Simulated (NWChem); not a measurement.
# One shape, several levels: AlCl (aluminium monochloride)

Wanted: a comparison of 4 runs (TDA-B3PW91/STO-6G, TD-B3LYP-D2/pcseg-1, TDA-LRC-wPBEh/def2-SVP, LCCD/def2-SVPD) of AlCl (aluminium monochloride). 

The calculation is run with NWChem 7.3.0.

2 further runs of the same task are left out: 1 that didn't finish, 1 set aside as unsound or not needed.

**What is known from experiment.**

For the free AlCl molecule, ultraviolet absorption in laser-ablated gas cooled by helium puts the A¹Π(v′=0) ← X¹Σ⁺(v=0) Q branch of Al³⁵Cl, a peak of overlapping lines, at 38237.4877 ± 0.0005 cm⁻¹ [1]. Laser-induced fluorescence in a cryogenic buffer-gas beam used the same Q transitions, at a nominal wavelength of 261.5 nm [2]. A Dunham fit to the absorption data, which cover only the 0–0 and 1–1 bands, gives a minimum-to-minimum energy Tₑ of 38253.22 ± 0.02 cm⁻¹ [1]. The Q-branch peak lies about 16 cm⁻¹ below this, chiefly because the zero-point energy is smaller in the A state.

For the A state, the fit gives harmonic frequencies ωₑ of 452.54 ± 0.05 cm⁻¹ (Al³⁵Cl) and 447.19 ± 0.05 cm⁻¹ (Al³⁷Cl) [1]; anharmonicity puts the fundamentals about 11 cm⁻¹ lower. The rotational constants Bₑ are 0.24535 ± 0.00002 and 0.23958 ± 0.00002 cm⁻¹, respectively [1]. The equilibrium bond length is reported as 2.1220 Å [1], but Bₑ implies a bond about 0.002 Å longer, so the third decimal is doubtful.

For the a³Π₁ state, two experimental Tₑ values quoted from earlier work are 24593.84 and 24855.46 cm⁻¹ [1]. Their difference is close to the zero-point energy of the triplet state, so the higher value may refer to its v=0 level, counted from the ground-state minimum, rather than to its own minimum. The same two experiments give a³Π₁–a³Π₀ splittings of 65.84 and 62.36 cm⁻¹, and a³Π₂–a³Π₁ splittings of 64.16 and 64.29 cm⁻¹ [1]; the spread is thus much larger for the lower interval.

Sources

[1] "Spectroscopy on the $A^1\Pi \leftarrow X^1\Sigma^+$ Transition of Buffer-Gas Cooled AlCl" (2021, arXiv:2105.01211)
[2] "Low Duty Cycle Pulsed UV Technique for Spectroscopy of Aluminum Monochloride" (2024, arXiv:2406.03483)

This is context; the session makes no direct comparison.

## Step 1: Starting point

AlCl has 2 atoms, charge 0, and is taken as a singlet. As SMILES, `[Al][Cl]`. The bond length is the measured one.

Bond lengths: Al1–Cl2 2.130 Å.

## Step 2: The excited states at TDA-B3PW91/STO-6G (COSMO-KS dmf) (run 1)

struct.nw reads:

```
start struct
title "AlCl"
memory total 2200 mb
charge 0
geometry noautosym nocenter noautoz
 Al     0.000000     0.000000     0.000000
 Cl     0.000000     0.000000     2.130113
end
basis spherical
 * library STO-6G
end
cosmo
 dielec 37.219
 do_cosmo_ks true
end
dft
 xc b3pw91
 mult 1
 grid fine
 mulliken
 noprint "final vectors analysis"
end
tddft
 cis
 nroots 3
 notriplet
end
task tddft energy
```

The run is started by

```
nwchem struct.nw > struct.out
```

What it wrote:

```text
[...]
          Wavefunction type:  closed shell.
          No. of atoms     :     2
          No. of electrons :    30
[...]
          Charge           :     0
          Spin multiplicity:     1
[...]
          AO basis - number of functions:    18
[...]
              XC Information
              --------------
                       B3PW91 Method XC Functional
                     Hartree-Fock (Exact) Exchange  0.200
                        Slater Exchange Functional  0.800 local
                    Becke 1988 Exchange Functional  0.720 non-local
                Perdew 1991 Correlation Functional  0.810 non-local
            Perdew 1991 LDA Correlation Functional  1.000 local
[...]
 d= 0,ls=0.0,diis     1   -700.0138369461 -7.55D+02  7.22D-02  1.10D-01     0.3
[...]
 d= 0,ls=0.0,diis     5   -700.0973532212 -2.58D-08  1.54D-06  8.50D-11     2.6
         Total DFT energy =     -700.097353221178
      One electron energy =    -1082.610721452766
           Coulomb energy =      375.706469223751
    Exchange-Corr. energy =      -47.234446004913
 Nuclear repulsion energy =       54.902332425056
             COSMO energy =       -0.860987412307
[...]
  Root   1 singlet a              0.298050355 a.u.                8.1104 eV
[...]
     Dipole Oscillator Strength                    0.2745724950
[...]
     Total Oscillator Strength                     0.2745746265
[...]
  Root   2 singlet a              0.298050355 a.u.                8.1104 eV
[...]
     Dipole Oscillator Strength                    0.2745724951
[...]
     Total Oscillator Strength                     0.2745746266
[...]
  Root   3 singlet a              0.366543804 a.u.                9.9742 eV
[...]
     Dipole Oscillator Strength                    0.0000000000
[...]
     Total Oscillator Strength                     0.0000000000
[...]
```

Wall time 11 s (1 thread of INTEL XEON PLATINUM 8581C at 2.10GHz (Emerald Rapids), shared host); peak memory 0.11 GiB.

The roots found:

```
excited state  energy (eV)  strength      label
            1        8.110    0.2746  singlet a
            2        8.110    0.2746  singlet a
            3        9.974    0.0000  singlet a
```

## Step 3: The vertical excitations at TD-B3LYP-D2/pcseg-1 (run 2)

run.nw reads:

```
START run
memory stack 880 mb heap 220 mb global 1100 mb

GEOMETRY noautosym nocenter
  zmatrix
    Al
    Cl 1 r2
  variables
    r2 2.130113
  end
END

BASIS spherical bse
  * library pcseg-1
END

DFT
  xc b3lyp
  disp vdw 2
  grid xfine
  mulliken
END

TDDFT
  rpa
  nroots 5
  nosinglet
  freeze core 10
END

TASK tddft
```

The run is started by

```
nwchem run.nw > run.out
```

What it wrote:

```text
[...]
          Wavefunction type:  closed shell.
          No. of atoms     :     2
          No. of electrons :    30
[...]
          Charge           :     0
          Spin multiplicity:     1
[...]
          AO basis - number of functions:    36
[...]
              XC Information
              --------------
                         B3LYP Method XC Potential
                     Hartree-Fock (Exact) Exchange  0.200
                        Slater Exchange Functional  0.800 local
                    Becke 1988 Exchange Functional  0.720 non-local
              Lee-Yang-Parr Correlation Functional  0.810
                  VWN I RPA Correlation Functional  0.190 local
[...]
 d= 0,ls=0.0,diis     1   -702.6682016835 -7.58D+02  2.90D-02  1.77D-01     0.4
[...]
 d= 0,ls=0.0,diis     7   -702.6953506334 -3.11D-08  1.23D-06  4.60D-10     1.9
         Total DFT energy =     -702.695350633355
      One electron energy =    -1082.276625252739
           Coulomb energy =      371.602440377315
    Exchange-Corr. energy =      -46.923469451544
 Nuclear repulsion energy =       54.902332425056
    Dispersion correction =       -0.000028731444
[...]
  Root   1 triplet a              0.102611272 a.u.                2.7922 eV
[...]
  Root   2 triplet a              0.102611272 a.u.                2.7922 eV
[...]
  Root   3 triplet a              0.198368830 a.u.                5.3979 eV
[...]
  Root   4 triplet a              0.210364098 a.u.                5.7243 eV
[...]
  Root   5 triplet a              0.214419244 a.u.                5.8346 eV
[...]
```

Wall time 17 s (1 thread of INTEL XEON PLATINUM 8581C at 2.10GHz (Emerald Rapids), shared host); peak memory 0.12 GiB.

The roots found:

```
excited state  energy (eV)  strength      label
            1        2.792    0.0000  triplet a
            2        2.792    0.0000  triplet a
            3        5.398    0.0000  triplet a
            4        5.724    0.0000  triplet a
            5        5.835    0.0000  triplet a
```

Run 3 isn't shown in full; the table further down has it.

## Step 4: The energy at LCCD/def2-SVPD (run 4)

mymol.nw reads:

```
echo
start mymol
title "AlCl energy"
memory stack 880 mb heap 220 mb global 1100 mb

geometry units angstrom noautosym nocenter
zmatrix
  Al
  Cl 1 r2
variables
  r2 2.130113
end
end

basis "ao basis" spherical
Al library def2-SVPD
Cl library def2-SVPD
end

scf
thresh 1e-05
maxiter 60
print low
end

tce
scf
lccd
maxiter 100
end

task tce energy
```

The run is started by

```
nwchem mymol.nw > mymol.out
```

What it wrote:

```text
[...]
  functions       =    51
[...]
  wavefunction    = RHF
[...]
         Total SCF energy =   -701.264813742743
      One-electron energy =  -1081.518711688055
      Two-electron energy =    325.351565520256
 Nuclear repulsion energy =     54.902332425056
        Time for solution =      0.7s
[...]
         Wavefunction type : Restricted Hartree-Fock
          No. of electrons :    30
[...]
         Spin multiplicity : singlet
[...]
```

It took 7.5 s on 1 thread of INTEL XEON PLATINUM 8581C at 2.10GHz (Emerald Rapids), shared host; peak memory 0.29 GiB.

## Step 5: All runs side by side

```
run                                                                  level  dielectric constant  integration grid  energy (Eh)  dipole moment (D)  HOMO energy (eV)  LUMO energy (eV)  wall time
  1                                       TDA-B3PW91/STO-6G (COSMO-KS dmf)               37.219              fine  -700.097353               4.87             -1.69              6.17       11 s
  2                                                    TD-B3LYP-D2/pcseg-1                    –             xfine  -702.695351               1.68             -6.87             -1.89       17 s
  3  TDA-LRC-wPBEh/def2-SVP (density fitting with weigend coulomb fitting)                    –            coarse  -702.197234               1.18             -8.71              0.02      5.1 s
  4                                                         LCCD/def2-SVPD                    –                 –  -701.503527                  –                 –                 –      7.5 s
```

## Step 6: What came out

| quantity | value |
| --- | --- |
| run 4: total energy | -701.50353 Eh |
| run 4: correlation energy | -238.7 mEh |

Over runs 1, 2, 3 the dipole moment (its size) runs from 1.18 D (TDA-LRC-wPBEh/def2-SVP) to 4.87 D (TDA-B3PW91/STO-6G). The two ends differ in method and basis and solvent. In run 1 the basis is minimal, so the values are rough. All runs together took 40 s, the longest 17 s.
